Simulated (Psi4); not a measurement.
# A workflow on CH3F (fluoromethane)

Aim: a structure relaxation (singlet CH3F, wB97X-D/def2-SVPD), then the energy (doublet CH3F+, U-wB97X-D/def2-SVPD), then a geometry optimisation (doublet CH3F+, U-wB97X-D/def2-SVPD), then the energy (doublet CH3F−, U-wB97X-D/def2-SVPD), then a geometry optimisation (doublet CH3F−, U-wB97X-D/def2-SVPD) of CH3F. 

The results are computed with Psi4 1.11.

**Measured values to compare with.**

From NIST CCCBDB, for the gas: dipole moment 1.85 D.

The runs below are set against these values where they give the same quantity.

### 1 Starting point

CH3F: 5 atoms, total charge 0, spin state singlet. SMILES: `CF`. Geometry: relaxed at PBE0-D4/def2-TZVP. The run starts from this shape.

Bond lengths: C1–F2 1.376 Å, C1–H3 1.092 Å, C1–H4 1.092 Å, C1–H5 1.092 Å. Angles: F2–C1–H3 109.1°, F2–C1–H4 109.1°, F2–C1–H5 109.1°, H3–C1–H4 109.9°, H3–C1–H5 109.9°, H4–C1–H5 109.9°.

### 2 A geometry optimisation at wB97X-D/def2-SVPD (density fitting) (run 1)

File input.in:

```
memory 1600 mb

molecule geom {
  C
  F 1 r2
  H 1 r3 2 a3
  H 1 r4 3 a4 2 d4
  H 1 r5 3 a5 4 d5

  r2 = 1.376346
  r3 = 1.092286
  a3 = 109.08614
  r4 = 1.092399
  a4 = 109.85294
  d4 = 119.52673
  r5 = 1.092356
  a5 = 109.85749
  d5 = 120.94754
  symmetry c1
}

set {
  reference rks
}

e, wfn = optimize('wb97x-d/def2-SVPD', return_wfn=True)
```

The run is started by

```bash
psi4 -i input.in -o input.out -n 1
```

input.out:

```text
Psi4 1.11 release

gradient() will perform analytic gradient computation.

   => Loading Basis Set <=

    Name: DEF2-SVPD
    Role: ORBITAL
    Keyword: BASIS

   => WB97X-D: Empirical Dispersion <=

    Chai and Head-Gordon Dispersion Correction

        s6 =       1.000000

         ---------------------------------------------------------
                                   SCF
                              RKS Reference
                        1 Threads,   1525 MiB Core
         ---------------------------------------------------------

  ==> Geometry <==

    Molecular point group: c1
    Full point group: C1

    Geometry (in Angstrom), charge = 0, multiplicity = 1:

       Center              X                  Y                   Z               Mass
    ------------   -----------------  -----------------  -----------------  -----------------
         C            0.000001540127     0.000004337884    -0.736833047858    12.000000000000
         F            0.000001540127     0.000004337884     0.639512952142    18.998403162730
         H            0.000001540127     1.032245234907    -1.093998886523     1.007825032230
         H           -0.894030924800    -0.516165860719    -1.094058261037     1.007825032230
         H            0.893982013873    -0.516212797622    -1.093989053418     1.007825032230

  Running in c1 symmetry.

  Rotational constants: A =      5.23213  B =      0.86385  C =      0.86384 [cm^-1]
  Rotational constants: A = 156855.29173  B =  25897.44944  C =  25897.35710 [MHz]
  Nuclear repulsion =   37.451250004556712

  Charge       = 0
  Multiplicity = 1
  Electrons    = 18
  Nalpha       = 9
  Nbeta        = 9

  ==> Algorithm <==

  SCF Algorithm Type is DF.
  DIIS enabled.
  MOM disabled.
  Fractional occupation disabled.
  Guess Type is SAD.
  Energy threshold   = 1.00e-08
  Density threshold  = 1.00e-08
  Integral threshold = 1.00e-12

  ==> Primary Basis <==

  Basis Set: DEF2-SVPD
    Blend: DEF2-SVPD
    Number of shells: 29
    Number of basis functions: 67
    Number of Cartesian functions: 71
    Spherical Harmonics?: true
    Max angular momentum: 2

  ==> DFT Potential <==

   => LibXC <=

    Version 7.1.2

   => Composite Functional: WB97X-D <=

    wB97X-D Hyb-GGA Exchange-Correlation Functional

    Deriv               =              1
    GGA                 =           TRUE
    Meta                =          FALSE

    Exchange Hybrid     =           TRUE
    MP2 Hybrid          =          FALSE

   => Exchange-Correlation Functionals <=

    1.0000   wB97X-D range-separated functional

   => Exact (HF) Exchange <=

    0.7780            HF,LR [omega = 0.2000]
    0.2220               HF

   => LibXC Density Thresholds  <==

    XC_HYB_GGA_XC_WB97X_D:  1.00E-14

   => Molecular Quadrature <=

    Radial Scheme          =       TREUTLER
    Pruning Scheme         =           NONE
    Nuclear Scheme         =       TREUTLER

    Blocking Scheme        =         OCTREE
    BS radius alpha        =              1
    Pruning alpha          =              1
    Radial Points          =             75
    Spherical Points       =            302
    Total Points           =         109896
    Total Blocks           =            877
    Max Points             =            256
    Max Functions          =             67
    Weights Tolerance      =       1.00E-15

   => Loading Basis Set <=

    Name: (DEF2-SVPD AUX)
    Role: JKFIT
    Keyword: DF_BASIS_SCF

  ==> Integral Setup <==

  DFHelper Memory: AOs need 0.022 GiB; user supplied 0.909 GiB.
  SCF_SUBTYPE=INCORE selected. In-core MEM_DF algorithm will be used.
  Using in-core AOs.

  ==> MemDFJK: Density-Fitted J/K Matrices <==

    J tasked:                   Yes
    K tasked:                   Yes
    wK tasked:                  Yes
    Omega:                2.000E-01
    Memory [MiB]:               930
    Algorithm:                 Core
    Schwarz Cutoff:           1E-12
    Mask sparsity (%):       0.0000
    Fitting Condition:        1E-10

   => Auxiliary Basis Set <=

  Basis Set: (DEF2-SVPD AUX)
    Blend: DEF2-UNIVERSAL-JKFIT
    Number of shells: 68
    Number of basis functions: 206
    Number of Cartesian functions: 242
    Spherical Harmonics?: true
    Max angular momentum: 4

  Cached 100.0% of DFT collocation blocks in 0.209 [GiB].

  Minimum eigenvalue in the overlap matrix is 6.6356023862E-04.
  Reciprocal condition number of the overlap matrix is 8.9905066345E-05.
    Using symmetric orthogonalization.

  ==> Pre-Iterations <==

  SCF Guess: Superposition of Atomic Densities via on-the-fly atomic UHF (no occupation information).

   -------------------------
    Irrep   Nso     Nmo
   -------------------------
     A         67      67
   -------------------------
    Total      67      67
   -------------------------

  ==> Iterations <==

                           Total Energy        Delta E     RMS |[F,P]|

[... 1 line left out ...]
   @DF-RKS iter   1:  -139.55649961076227   -4.09549e-01   4.86053e-03 DIIS/ADIIS
[... 1 line left out ...]
   @DF-RKS iter   3:  -139.60425912713660   -2.38042e-02   6.95752e-04 DIIS/ADIIS
[... 1 line left out ...]
   @DF-RKS iter   5:  -139.60503608052025   -7.70262e-05   3.96576e-05 DIIS
[... 1 line left out ...]
   @DF-RKS iter   7:  -139.60504044445685   -7.52792e-08   3.93559e-07 DIIS
[... 1 line left out ...]
   @DF-RKS iter   9:  -139.60504044553875   -1.99520e-11   9.66817e-09 DIIS
[... 25 lines left out ...]
    Final Occupation by Irrep:
[... 9 lines left out ...]
    Nuclear Repulsion Energy =             37.4512500045567123
[... 1 line left out ...]
    Two-Electron Energy =                 101.0713005664741502
[... 1 line left out ...]
    Empirical Dispersion Energy =          -0.0004027122596955
[... 1 line left out ...]
    Total Energy =                       -139.6050404455387479
[... 15 lines left out ...]
 Dipole Y            :          0.0001243           -0.0001292           -0.0000049
[... 75 lines left out ...]
    Weights Tolerance      =       1.00E-15
[... 49 lines left out ...]
	Measures of convergence in internal coordinates in au.
[... 6 lines left out ...]
	  Convergence Criteria     1.00e-06 *    3.00e-04 *             o    1.20e-03 *             o~
[... 130 lines left out ...]
                           Total Energy        Delta E     RMS |[F,P]|
[... 2 lines left out ...]
   @DF-RKS iter   1:  -139.60510914587283   -1.24086e-02   8.48502e-05 DIIS
[... 1 line left out ...]
   @DF-RKS iter   3:  -139.60512646552593   -8.16104e-06   9.86965e-06 DIIS
[... 1 line left out ...]
   @DF-RKS iter   5:  -139.60512659686006   -1.89125e-08   4.20919e-07 DIIS
[... 1 line left out ...]
   @DF-RKS iter   7:  -139.60512659726118   -5.34328e-12   7.62533e-09 DIIS
[... 7 lines left out ...]
    Final Occupation by Irrep:
[... 9 lines left out ...]
    Nuclear Repulsion Energy =             37.3392702851205627
[... 1 line left out ...]
    Two-Electron Energy =                 100.9642025646866585
[... 1 line left out ...]
    Empirical Dispersion Energy =          -0.0004135211710800
[... 1 line left out ...]
    Total Energy =                       -139.6051265972611759
[... 15 lines left out ...]
 Dipole Y            :         -0.0001177            0.0000013           -0.0001163
[... 43 lines left out ...]
    Weights Tolerance      =       1.00E-15
[... 49 lines left out ...]
	Measures of convergence in internal coordinates in au.
[... 6 lines left out ...]
	  Convergence Criteria     1.00e-06 *    3.00e-04 *             o    1.20e-03 *             o
[... 99 lines left out ...]
                           Total Energy        Delta E     RMS |[F,P]|
[... 2 lines left out ...]
   @DF-RKS iter   1:  -139.60512387868894    8.49923e-05   3.95084e-06 DIIS
[... 1 line left out ...]
   @DF-RKS iter   3:  -139.60512391183349   -2.72694e-08   3.06386e-07 DIIS
[... 1 line left out ...]
   @DF-RKS iter   5:  -139.60512391221627   -5.18980e-11   3.16257e-08 DIIS
[... 1 line left out ...]
  Energy and wave function converged.
[... 12 lines left out ...]
  @DF-RKS Final Energy:  -139.60512391221951
[... 4 lines left out ...]
    One-Electron Energy =                -266.1226457916649792
[... 1 line left out ...]
    DFT Exchange-Correlation Energy =     -11.7853050931960102
[... 1 line left out ...]
    VV10 Nonlocal Energy =                  0.0000000000000000
[... 15 lines left out ...]
 Dipole X            :          0.0001844           -0.0001053            0.0000791
[... 1 line left out ...]
 Dipole Z            :          2.9450515           -3.6840187           -0.7389672
[... 90 lines left out ...]
	                                 ==> Convergence Check <==
[... 6 lines left out ...]
	   Step    Total Energy     Delta E     Max Force     RMS Force      Max Disp      RMS Disp
[... 81 lines left out ...]
    Weights Tolerance      =       1.00E-15
[... 21 lines left out ...]
   @DF-RKS iter   0:  -139.60491024487158   -1.39605e+02   3.00245e-05
[... 1 line left out ...]
   @DF-RKS iter   2:  -139.60513253698869   -1.30455e-08   5.48329e-06 DIIS
[... 1 line left out ...]
   @DF-RKS iter   4:  -139.60513257830081   -7.42915e-10   1.31555e-07 DIIS
[... 1 line left out ...]
   @DF-RKS iter   6:  -139.60513257836422   -3.95062e-12   1.01137e-08 DIIS
[... 1 line left out ...]
  Energy and wave function converged.
[... 24 lines left out ...]
    Final Occupation by Irrep:
              A
    DOCC [     9 ]
    NA   [     9 ]
    NB   [     9 ]

  @DF-RKS Final Energy:  -139.60513257836485

   => Energetics <=

    Nuclear Repulsion Energy =             37.3339771973110146
    One-Electron Energy =                -266.1148338135690778
    Two-Electron Energy =                 100.9614200886249904
    DFT Exchange-Correlation Energy =     -11.7852825773905394
    Empirical Dispersion Energy =          -0.0004134733412398
    VV10 Nonlocal Energy =                  0.0000000000000000
    Total Energy =                       -139.6051325783648451

Computation Completed

Properties will be evaluated at   0.000000,   0.000000,   0.000000 [a0]

Properties computed using the SCF density matrix

 Multipole Moments:

 ------------------------------------------------------------------------------------
     Multipole            Electronic (a.u.)      Nuclear  (a.u.)        Total (a.u.)
 ------------------------------------------------------------------------------------

 L = 1.  Multiply by 2.5417464519 to convert [e a0] to [Debye]
 Dipole X            :         -0.0000359            0.0001268            0.0000908
 Dipole Y            :          0.0004375           -0.0002301            0.0002074
 Dipole Z            :          2.9414027           -3.6809625           -0.7395598
 Magnitude           :                                                    0.7395598

 ------------------------------------------------------------------------------------

	total time  =          3 seconds =       0.05 minutes

         ------------------------------------------------------------
                                   SCF GRAD
         ------------------------------------------------------------

  ==> Geometry <==

    Molecular point group: c1
    Full point group: C1

    Geometry (in Angstrom), charge = 0, multiplicity = 1:

       Center              X                  Y                   Z               Mass
    ------------   -----------------  -----------------  -----------------  -----------------
         C           -0.000004256915     0.000007727006    -0.738617747707    12.000000000000
         F           -0.000004256915     0.000007727006     0.640629143221    18.998403162730
         H           -0.000004256915     1.039352800433    -1.094914427646     1.007825032230
         H           -0.900587012855    -0.520257730455    -1.092987214622     1.007825032230
         H            0.900722202784    -0.519332735094    -1.093935643422     1.007825032230

  Nuclear repulsion =   37.333977197311015

   => Molecular Quadrature <=

    Radial Scheme          =       TREUTLER
    Pruning Scheme         =           NONE
    Nuclear Scheme         =       TREUTLER

    Blocking Scheme        =         OCTREE
    BS radius alpha        =              1
    Pruning alpha          =              1
    Radial Points          =             75
    Spherical Points       =            302
    Total Points           =         109910
    Total Blocks           =            887
    Max Points             =            256
    Max Functions          =             67
    Weights Tolerance      =       1.00E-15

  -Total Gradient:
     Atom            X                  Y                   Z
    ------   -----------------  -----------------  -----------------
       1       -0.000008192744     0.000100620509     0.000096315286
       2       -0.000057435379    -0.000113106958    -0.000144657700
       3        0.000025685595     0.000024929598    -0.000032172956
       4       -0.000087691874    -0.000027452144     0.000126450273
       5        0.000061838140     0.000046006220    -0.000008544460

	total time  =          1 seconds =       0.02 minutes

    			-----------------------------------------

    			 OPTKING 3.0: for geometry optimizations

    			        with contributions from

    			-----------------------------------------

	                            ===> Fragment 1 <==

	 Z (Atomic Numbers)          Masses                          Geom
	       6.000000            12.000000         -0.00000804  0.00001460 -1.39578525
	       9.000000            18.998403         -0.00000804  0.00001460  1.21061363
	       1.000000             1.007825         -0.00000804  1.96409214 -2.06908840
	       1.000000             1.007825         -1.70186281 -0.98314463 -2.06544649
	       1.000000             1.007825          1.70211828 -0.98139664 -2.06723876

	 - Coordinate -           - BOHR/RAD -       - ANG/DEG -
	 R(1,2)           =         2.606399           1.379247
	 R(1,3)           =         2.076280           1.098720
	 R(1,4)           =         2.076381           1.098773
[... 18 lines of this table left out ...]
	 O(5,1,3,4)       =        -0.928990         -53.227200

	        --- Internal Coordinate Step in ANG or DEG, aJ/ANG or AJ/DEG ---
	-------------------------------------------------------------------------------
	           Coordinate      Previous         Force          Change          New
	           ----------      --------        ------          ------        ------
	               R(1,2)       1.37925        0.00125        0.00010       1.37934
	               R(1,3)       1.09872       -0.00024       -0.00004       1.09868
	               R(1,4)       1.09877       -0.00032       -0.00006       1.09871
[... 18 lines of this table left out ...]
	           O(5,1,3,4)     -53.22720       -0.00000       -0.02493     -53.25213
	-------------------------------------------------------------------------------

	                                 ==> Convergence Check <==

	Measures of convergence in internal coordinates in au.

	Criteria marked as inactive (o), active & met (*), and active & unmet ( ).

	----------------------------------------------------------------------------------------------
	   Step    Total Energy     Delta E     Max Force     RMS Force      Max Disp      RMS Disp
	----------------------------------------------------------------------------------------------
	  Convergence Criteria     1.00e-06 *    3.00e-04 *             o    1.20e-03 *             o
	----------------------------------------------------------------------------------------------
	     4    -139.60513258   -8.67e-06      1.52e-04 *    5.62e-05 o    9.81e-04 *    4.31e-04 o  ~
	----------------------------------------------------------------------------------------------

Next Geometry in Ang
	Fragment 1 (Ang)

	    C  -0.0000314686  -0.0000757451  -0.7385208002
	    F   0.0002688764   0.0003634902   0.6408218250
	    H  -0.0002351901   1.0392884635  -1.0946343176
	    H  -0.9003528876  -0.5202326699  -1.0935300009
	    H   0.9004730890  -0.5195657499  -1.0939625965

    Final optimized geometry and variables:
    Molecular point group: c1
    Full point group: C1

    Geometry (in Angstrom), charge = 0, multiplicity = 1:

    C
    F             1          r2
    H             1          r3      2          a3
    H             1          r4      3          a4      2          d4
    H             1          r5      3          a5      4          d5

    a3        =  108.9221679850
    a4        =  110.0794554339
    a5        =  110.0140697410
    d4        =  119.2297625076
    d5        =  121.5154457395
    r2        =    1.3792468909
    r3        =    1.0987199397
    r4        =    1.0987734824
    r5        =    1.0987599728

    Psi4 run time: 0:00:17.41

[set-up sections that repeat, and orbital energies of the middle runs, are left out above]
```

On the terminal:

```text
Optimizer: Optimization complete!
```

It took 19 s on 1 thread of AMD EPYC 7R43 (Zen 3), shared host; peak memory 0.47 GiB.

The path in brief:

```
step  energy from the first frame kept (eV)  largest force (eV/Å)
   0                                 0.0000                0.2290
   1                                -0.0023                0.0597
   2                                -0.0023                0.0308
   3                                -0.0025                0.0099
```

After the run. Bond lengths: C1–F2 1.379 Å, C1–H3 1.099 Å, C1–H4 1.099 Å, C1–H5 1.099 Å. Angles: F2–C1–H3 108.9°, F2–C1–H4 108.8°, F2–C1–H5 108.9°, H3–C1–H4 110.1°, H3–C1–H5 110.0°, H4–C1–H5 110.1°.

### 3 The doublet cation: a single-point energy at U-wB97X-D/def2-SVPD (density fitting) (run 2)

File ch3f.xyz:

```xyz
5
CH3F
C     -0.052187     0.033862     0.008023
F      1.095026    -0.711105    -0.168749
H     -0.923393    -0.632276    -0.058657
H     -0.101957     0.799856    -0.778158
H     -0.017710     0.509965     0.997675
```

File run.py:

```python
import psi4

psi4.set_memory(1600000000)
psi4.set_num_threads(1)
psi4.core.set_output_file('output.dat', False)

with open('ch3f.xyz') as f:
    atoms = ''.join(f.readlines()[2:])
mol = psi4.geometry('1 2\n' + atoms + 'symmetry c1')

psi4.set_options({
    'reference': 'uks',
})

energy_value, wavefunction = psi4.energy("wb97x-d/def2-SVPD", molecule=mol, return_wfn=True)
print(f'wb97x-d/def2-SVPD energy: {energy_value:.10f} Eh')
for k, v in sorted(psi4.core.scalar_variables().items()):
    print(f'{k:45s} {v:18.10f}')
```

The run is started by

```bash
python run.py
```

output.dat, cut to the lines that bear on the results:

```text
[...]
  Running in c1 symmetry.
[...]
  Nuclear repulsion =   37.333975197982816
[...]
  Multiplicity = 2
[...]
  Nalpha       = 9
  Nbeta        = 8
[...]
    Number of basis functions: 67
[...]
   @DF-UKS iter   1:  -139.09639464092075    3.95033e-02   3.17809e-03 ADIIS/DIIS
[...]
   @DF-UKS iter  10:  -139.12237387566086   -3.37534e-08   8.70283e-07 DIIS
[...]
   @S^2 Observed:                7.541044685E-01
[...]
  @DF-UKS Final Energy:  -139.12237387566086
   => Energetics <=
    Nuclear Repulsion Energy =             37.3339751979828165
    One-Electron Energy =                -259.3862960332835428
    Two-Electron Energy =                  94.4765846022499147
    DFT Exchange-Correlation Energy =     -11.5462241688363214
    Empirical Dispersion Energy =          -0.0004134737737449
    VV10 Nonlocal Energy =                  0.0000000000000000
    Total Energy =                       -139.1223738756608554
[...]
```

Standard output:

```text
wb97x-d/def2-SVPD energy: -139.1223738757 Eh
CURRENT ENERGY                                   -139.1223738757
CURRENT REFERENCE ENERGY                         -139.1223738757
DD SOLVATION ENERGY                                 0.0000000000
DFT FUNCTIONAL TOTAL ENERGY                      -139.1219604019
DFT TOTAL ENERGY                                 -139.1223738757
DFT VV10 ENERGY                                     0.0000000000
DFT XC ENERGY                                     -11.5462241688
DISPERSION CORRECTION ENERGY                       -0.0004134738
GRID ELECTRONS ALPHA                                9.0000019811
GRID ELECTRONS BETA                                 8.0000016433
GRID ELECTRONS TOTAL                               17.0000036244
NUCLEAR REPULSION ENERGY                           37.3339751980
ONE-ELECTRON ENERGY                              -259.3862960333
PCM POLARIZATION ENERGY                             0.0000000000
PE ENERGY                                           0.0000000000
SCF ITERATION ENERGY                             -139.1223738757
SCF ITERATIONS                                     10.0000000000
SCF TOTAL ENERGY                                 -139.1223738757
TWO-ELECTRON ENERGY                                94.4765846022
WB97X-D DISPERSION CORRECTION ENERGY               -0.0004134738
XC GRID RADIAL POINTS                              75.0000000000
XC GRID SPHERICAL POINTS                          302.0000000000
XC GRID TOTAL POINTS                           109911.0000000000
```

It took 7.2 s on 1 thread of AMD EPYC 7R43 (Zen 3), shared host; peak memory 0.42 GiB.

(Continued in part 2 of 3.)
